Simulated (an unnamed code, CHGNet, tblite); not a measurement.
Zinc-blende BP, elastic constant C11

Reference value: 315 GPa (measured, temperature not stated, not corrected to a static lattice, sources range from 315 to 354; as tabulated in Råsander and Moram (2015), arXiv:1505.02379).

Problem. What do GFN1-xTB, CHGNet 0.3.0, LDA, PBE, PBEsol, r²SCAN, PBE0 give, and how far is each from the reference?

Solution. 
```json
[
 {"level (code)": "GFN1-xTB (tblite)", "value (GPa)": "305", "cell (Å³/atom)": "11.96", "difference (%)": "-3.2"},
 {"level (code)": "CHGNet 0.3.0 (CHGNet)", "value (GPa)": "144", "cell (Å³/atom)": "11.71", "difference (%)": "-54"},
 {"level (code)": "LDA (unnamed code)", "value (GPa)": "359", "cell (Å³/atom)": "11.32", "difference (%)": "+14.0"},
 {"level (code)": "PBE (unnamed code)", "value (GPa)": "340", "cell (Å³/atom)": "11.76", "difference (%)": "+7.9"},
 {"level (code)": "PBEsol (unnamed code)", "value (GPa)": "347", "cell (Å³/atom)": "11.54", "difference (%)": "+10.2"},
 {"level (code)": "r²SCAN (unnamed code)", "value (GPa)": "361", "cell (Å³/atom)": "11.67", "difference (%)": "+14.6"},
 {"level (code)": "PBE0 (unnamed code)", "value (GPa)": "368", "cell (Å³/atom)": "11.57", "difference (%)": "+16.8"}
]
```

The reference's temperature isn't stated, so close values are not ranked against it. Off by more than 31 % (a bound picked here): CHGNet 0.3.0 (-54 %).

The reference has no zero-point or thermal correction, while the calculations are for a static lattice, so the differences are not the levels' errors alone. A static lattice is as a rule stiffer than a warm one, by over a tenth in soft solids.  GFN1-xTB: the method was fitted mainly to molecules. GFN1-xTB: the run uses a supercell at the zone centre in place of a k mesh. Each level is taken at its own relaxed cell. Cutoffs and k meshes differ between the levels. The unnamed code's density-functional and Hartree–Fock values are scalar-relativistic unless marked +SOC, with PAW data made under PBE.

Machine-learned potentials (CHGNet 0.3.0) are trained on DFT data, which may include these solids.

Differences are worked out from the printed values.

The unnamed code is an electronic-structure program.
